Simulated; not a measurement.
**C2H3NO: a spread of methods and bases**

Aim: run C2H3NO under a spread of inputs, and see what each costs and gives.

Program: an electronic-structure code, Gaussian basis. Level of theory: the settings change from run to run. These are calculated values, not measurements.

**1. The relaxed structure**

The geometry comes from an earlier relaxation with PBE0-D4 in a triple-zeta def2 set; it is a stationary point, not always the lowest conformer.

SMILES `C1=NCO1`, 7 atoms, charge 0, spin multiplicity 1.

Atoms are counted from 1 here; the program's logs count them from 0.

Bond lengths: C1–N2 1.278 Å, C1–O4 1.355 Å, C1–H5 1.086 Å, N2–C3 1.459 Å, C3–O4 1.467 Å, C3–H6 1.090 Å, C3–H7 1.090 Å. Angles: N2–C1–O4 104.4°, N2–C1–H5 133.0°, O4–C1–H5 122.7°, C1–N2–C3 84.0°, N2–C3–O4 90.6°, N2–C3–H6 115.0°, N2–C3–H7 115.0°, O4–C3–H6 110.9°, O4–C3–H7 110.9°, H6–C3–H7 112.5°, C1–O4–C3 81.1°.

**2. wB97X/ANO-RCC-VTZP**

Options: charge +1, multiplicity 2.

Input file in.yaml:

```yaml
crystal:
  periodic: [false, false, false]
  atoms:
    - {symbol: C, position_ang: [-0.927905, 0.309892, -0.313862]}
    - {symbol: N, position_ang: [-0.411338, 0.498660, 0.839276]}
    - {symbol: C, position_ang: [0.721798, -0.232772, 0.282189]}
    - {symbol: O, position_ang: [0.016884, -0.380694, -0.996063]}
    - {symbol: H, position_ang: [-1.881019, 0.588386, -0.752656]}
    - {symbol: H, position_ang: [0.910394, -1.205542, 0.737079]}
    - {symbol: H, position_ang: [1.632385, 0.353971, 0.158336]}
basis:
  gaussian: {orbitals: ANO-RCC-VTZP}
total_charge: 1
magnetization: {spin_polarized: true, initial_magnetization: 1}
hamiltonian: {xc: {name: wB97X}}
output: {forces: true}
```

Launch:

```sh
$ dft run in.yaml --threads 2 --pin off --events-out ev --progress --plain --max-ram 4352MiB
```

Log, cut to the lines that bear on the results:

```text
Functional definition: wB97X
  name "wB97X"
  cite "Chai & Head-Gordon, J. Chem. Phys. 128, 084106 (2008) doi:10.1063/1.2834918"
  cite "Becke, J. Chem. Phys. 107, 8554 (1997) doi:10.1063/1.475007"
[...]
  # The coefficients of nought are those of the uniform gas.
[...]
      + exact_x_lr(omega)
[...]
      + integral(e_c_pw_opposite_spin*poly(b97_u_opposite, 1, cos1, cos2, cos3, cos4))
1036 factors; their error is unknown
266 factors; integrals over basis functions are off by at most 1.1e-5 eV
[...]
mean field -5651.40186958 eV, -207.6851880492 hartree, gradient 4.5e-6 eV, S^2 0.769932; 2 other end points of the search recorded, 0 dependent functions left out
[...]
reference -5651.40183741 eV, -207.6851868671 hartree; 15, 14 occupied and 147, 148 virtual orbitals, 1036 factors
Total energy: -5651.40183741 eV, -207.6851868671 hartree
Relativity: scalar
Atom 0 at    -0.927905     0.309892    -0.313862 Å, force    -1.347196    -1.442111    -5.566430 eV/Å
Atom 1 at    -0.411338     0.498660     0.839276 Å, force     2.080935     0.024539     2.661790 eV/Å
Atom 2 at     0.721798    -0.232772     0.282189 Å, force     2.105911    -0.454724     1.401500 eV/Å
Atom 3 at     0.016884    -0.380694    -0.996063 Å, force    -2.675621     1.739395     1.348744 eV/Å
Atom 4 at    -1.881019     0.588386    -0.752656 Å, force    -0.029267     0.002893    -0.028317 eV/Å
Atom 5 at     0.910394    -1.205542     0.737079 Å, force    -0.059587     0.082252     0.084832 eV/Å
Atom 6 at     1.632385     0.353971     0.158336 Å, force    -0.075174     0.047757     0.097881 eV/Å
Dipole moment:    -0.018886    -0.015872    -0.066161 e Å
```

Wall time 59 s (2 threads of Arm Neoverse V1, shared host); peak memory 0.68 GiB.

Largest force 5.906 eV/Å, ⟨S²⟩ 0.770.

**3. PBEsol/def2-TZVPP**

Options: the search for lower states set to off.

Edit in.yaml of step 2 so:

```diff
@@ -11,6 +11,4 @@
 basis:
-  gaussian: {orbitals: ANO-RCC-VTZP}
-total_charge: 1
-magnetization: {spin_polarized: true, initial_magnetization: 1}
-hamiltonian: {xc: {name: wB97X}}
-output: {forces: true}
+  gaussian: {orbitals: def2-TZVPP}
+hamiltonian: {xc: {name: PBEsol}}
+scf: {lower_state_search: off}
```

The command is unchanged.

Log, cut to the lines that bear on the results:

```text
Functional definition: PBEsol
  name "PBEsol"
  cite "Perdew et al., Phys. Rev. Lett. 100, 136406 (2008) doi:10.1103/PhysRevLett.100.136406"
  cite "Perdew, Burke & Ernzerhof, Phys. Rev. Lett. 77, 3865 (1996) doi:10.1103/PhysRevLett.77.3865"
  parent pbesol
[...]
843 factors; their error is unknown
[...]
mean field -5632.60807717 eV, -206.9945289170 hartree, gradient 3.8e-6 eV, S^2 0.000000; 0 other end points of the search recorded, 0 dependent functions left out
reference -5632.60810635 eV, -206.9945299896 hartree; 15, 15 occupied and 151, 151 virtual orbitals, 843 factors
Total energy: -5632.60810635 eV, -206.9945299896 hartree
Checks for a lower state left out: stability, starts, cluster_reference, orbital_swaps, neighbouring_geometries, increment
```

It took 0.85 s on 2 threads of Arm Neoverse V1, shared host.

**4. BLYP/6-31G***

Options: atoms shaken by 0.03 Å, density fitting with def2-universal-jkfit, high accuracy, the search for lower states set to light.

Input file in.yaml:

```yaml
crystal:
  periodic: [false, false, false]
  atoms:
    - {symbol: C, position_ang: [-0.958107, 0.316054, -0.268703]}
    - {symbol: N, position_ang: [-0.384876, 0.458678, 0.848670]}
    - {symbol: C, position_ang: [0.703502, -0.246546, 0.197445]}
    - {symbol: O, position_ang: [-0.010142, -0.395993, -1.038020]}
    - {symbol: H, position_ang: [-1.853544, 0.537818, -0.795113]}
    - {symbol: H, position_ang: [0.902119, -1.214247, 0.768779]}
    - {symbol: H, position_ang: [1.639934, 0.394505, 0.191206]}
basis:
  gaussian: {orbitals: "6-31G*", fitting: {mean_field: def2-universal-jkfit}}
hamiltonian: {xc: {name: BLYP}}
accuracy: high
scf: {lower_state_search: light}
```

Launched as before.

Log:

```text
Functional definition: BLYP
  name "BLYP"
  cite "Becke, Phys. Rev. A 38, 3098 (1988) doi:10.1103/PhysRevA.38.3098"
  cite "Lee, Yang & Parr, Phys. Rev. B 37, 785 (1988) doi:10.1103/PhysRevB.37.785"
  parameter beta = 0.0042
  parameter a = 0.04918
  parameter b = 0.132
  parameter c = 0.2533
  parameter d = 0.349
  exchange = b88_x(beta = beta)
  correlation = lyp_c(a = a, b = b, c = c, d = d)
358 factors; integrals over basis functions are off by at most 5.4e-2 eV
mean field evaluation 1: about -5650.5350 eV, gradient 5.2e1 eV
mean field evaluation 2: about -5639.4982 eV, gradient 8.5e1 eV
mean field evaluation 4: about -5655.9644 eV, gradient 7.8e0 eV
mean field evaluation 8: about -5656.0711 eV, gradient 7.7e-2 eV
mean field evaluation 16: about -5656.0711 eV, gradient 7.9e-6 eV
mean field -5656.07109667 eV, -207.8567789801 hartree, gradient 3.7e-8 eV, S^2 0.000000; 0 other end points of the search recorded, 0 dependent functions left out
reference -5656.07113322 eV, -207.8567803230 hartree; 15, 15 occupied and 51, 51 virtual orbitals, 358 factors
Total energy: -5656.07113322 eV, -207.8567803230 hartree
```

It took 1.2 s on 2 threads of Arm Neoverse V1, shared host.

**5. HSE06/aug-pcseg-2**

Options: charge -1, multiplicity 2, coordinates scaled by 0.92.

Input file in.yaml:

```yaml
crystal:
  periodic: [false, false, false]
  atoms:
    - {symbol: C, position_ang: [-0.853673, 0.285101, -0.288753]}
    - {symbol: N, position_ang: [-0.378431, 0.458767, 0.772134]}
    - {symbol: C, position_ang: [0.664054, -0.214151, 0.259614]}
    - {symbol: O, position_ang: [0.015534, -0.350239, -0.916378]}
    - {symbol: H, position_ang: [-1.730538, 0.541315, -0.692444]}
    - {symbol: H, position_ang: [0.837563, -1.109098, 0.678113]}
    - {symbol: H, position_ang: [1.501794, 0.325653, 0.145669]}
basis:
  gaussian: {orbitals: aug-pcseg-2}
total_charge: -1
magnetization: {spin_polarized: true, initial_magnetization: 1}
hamiltonian: {xc: {name: HSE06}}
output: {forces: true}
```

Same command.

Log:

```text
Functional definition: HSE06
  name "HSE06"
  cite "Heyd, Scuseria & Ernzerhof, J. Chem. Phys. 118, 8207 (2003) doi:10.1063/1.1564060"
  cite "Krukau, Vydrov, Izmaylov & Scuseria, J. Chem. Phys. 125, 224106 (2006) doi:10.1063/1.2404663"
  cite "Heyd & Scuseria, J. Chem. Phys. 120, 7274 (2004) doi:10.1063/1.1668634"
  cite "Ernzerhof & Perdew, J. Chem. Phys. 109, 3313 (1998) doi:10.1063/1.476928"
  cite "Perdew, Burke & Ernzerhof, Phys. Rev. Lett. 77, 3865 (1996) doi:10.1103/PhysRevLett.77.3865"
  parent pbe
  parameter a = 0.25
  parameter omega = 0.11/bohr
  # The whole range is PBE's own exchange, as in plane waves. The composition of these papers is wPBEh.
  exchange = pbe_x - a*pbe_x_sr(omega) + a*exact_x_sr(omega)
  correlation = pbe_c
966 factors; their error is unknown
138 factors; integrals over basis functions are off by at most 1.8e-6 eV
mean field evaluation 1: about -5648.9537 eV, gradient 2.5e1 eV
mean field evaluation 2: about -5644.2049 eV, gradient 4.2e1 eV
mean field evaluation 4: about -5651.3242 eV, gradient 2.9e0 eV
mean field evaluation 8: about -5651.4035 eV, gradient 3.5e-1 eV
mean field evaluation 16: about -5651.4040 eV, gradient 2.0e-3 eV
mean field evaluation 32: about -5651.4040 eV, gradient 6.6e-6 eV
mean field evaluation 64: about -5651.3281 eV, gradient 4.6e-6 eV
a density is far from that of the atoms, so the factors are made again for it
1581 factors; integrals over basis functions are off by at most 1.1e-3 eV
139 factors; integrals over basis functions are off by at most 1.7e-6 eV
mean field evaluation 96: about -5651.4042 eV, gradient 1.4e-5 eV
mean field -5651.40415754 eV, -207.6852721304 hartree, gradient 1.0e-5 eV, S^2 0.750023; 0 other end points of the search recorded, 0 dependent functions left out
the calculation of the forces begins
reference -5651.40419090 eV, -207.6852733564 hartree; 16, 15 occupied and 237, 238 virtual orbitals, 1581 factors
Total energy: -5651.40419090 eV, -207.6852733564 hartree
Atom 0 at    -0.853673     0.285101    -0.288753 Å, force    -5.905401     1.137982    -4.302387 eV/Å
Atom 1 at    -0.378431     0.458767     0.772134 Å, force     0.124616     4.047677    11.064520 eV/Å
Atom 2 at     0.664054    -0.214151     0.259614 Å, force     2.546633    -0.829754     0.938874 eV/Å
Atom 3 at     0.015534    -0.350239    -0.916378 Å, force     2.474287    -3.931403    -7.505142 eV/Å
Atom 4 at    -1.730538     0.541315    -0.692444 Å, force    -3.588419     1.059229    -1.623099 eV/Å
Atom 5 at     0.837563    -1.109098     0.678113 Å, force     0.929613    -3.429502     1.710927 eV/Å
Atom 6 at     1.501794     0.325653     0.145669 Å, force     3.418670     1.945771    -0.283693 eV/Å
Dipole moment:     0.025057     0.128576     0.377311 e Å
```

It took 96 s on 2 threads of Arm Neoverse V1, shared host; peak memory 1.3 GiB.

Largest force 11.782 eV/Å, ⟨S²⟩ 0.750.

**6. r2SCAN50/STO-3G**

Input file in.yaml:

```yaml
crystal:
  periodic: [false, false, false]
  atoms:
    - {symbol: C, position_ang: [-0.927905, 0.309892, -0.313862]}
    - {symbol: N, position_ang: [-0.411338, 0.498660, 0.839276]}
    - {symbol: C, position_ang: [0.721798, -0.232772, 0.282189]}
    - {symbol: O, position_ang: [0.016884, -0.380694, -0.996063]}
    - {symbol: H, position_ang: [-1.881019, 0.588386, -0.752656]}
    - {symbol: H, position_ang: [0.910394, -1.205542, 0.737079]}
    - {symbol: H, position_ang: [1.632385, 0.353971, 0.158336]}
basis:
  gaussian: {orbitals: STO-3G}
hamiltonian: {xc: {name: r2SCAN50}}
output: {forces: true}
```

Launched as before.

Log, cut to the lines that bear on the results:

```text
Functional definition: r2SCAN50
  name "r2SCAN50"
  cite "Bursch, Neugebauer, Ehlert & Grimme, J. Chem. Phys. 156, 134105 (2022) doi:10.1063/5.0086040"
  cite "Furness, Kaplan, Ning, Perdew & Sun, J. Phys. Chem. Lett. 11, 8208 (2020) doi:10.1021/acs.jpclett.0c02405"
  cite "Furness, Kaplan, Ning, Perdew & Sun, J. Phys. Chem. Lett. 11, 9248 (2020) doi:10.1021/acs.jpclett.0c03077"
  parent r2scan
[...]
329 factors; integrals over basis functions are off by at most 2.5e-5 eV
[...]
mean field -5580.66355259 eV, -205.0856028482 hartree, gradient 5.7e-5 eV, S^2 0.000000; 0 other end points of the search recorded, 0 dependent functions left out
[...]
reference -5580.66355499 eV, -205.0856029364 hartree; 15, 15 occupied and 8, 8 virtual orbitals, 329 factors
Total energy: -5580.66355499 eV, -205.0856029364 hartree
Atom 0 at    -0.927905     0.309892    -0.313862 Å, force    -3.612592     0.966280    -1.904524 eV/Å
Atom 1 at    -0.411338     0.498660     0.839276 Å, force    -0.538928     1.526336     3.442340 eV/Å
Atom 2 at     0.721798    -0.232772     0.282189 Å, force     2.474585    -1.293671    -0.401640 eV/Å
Atom 3 at     0.016884    -0.380694    -0.996063 Å, force     1.325247    -1.183736    -1.534509 eV/Å
Atom 4 at    -1.881019     0.588386    -0.752656 Å, force    -0.315777     0.139832    -0.017215 eV/Å
Atom 5 at     0.910394    -1.205542     0.737079 Å, force     0.257174    -0.242318     0.268858 eV/Å
Atom 6 at     1.632385     0.353971     0.158336 Å, force     0.410291     0.087278     0.146691 eV/Å
Dipole moment:     0.098581    -0.109367    -0.171666 e Å
```

Run time: 1 s. Hardware: 2 threads of Arm Neoverse V1, shared host.

Largest force 4.197 eV/Å, dipole 1.09 D.

[end of part 1 of 2]
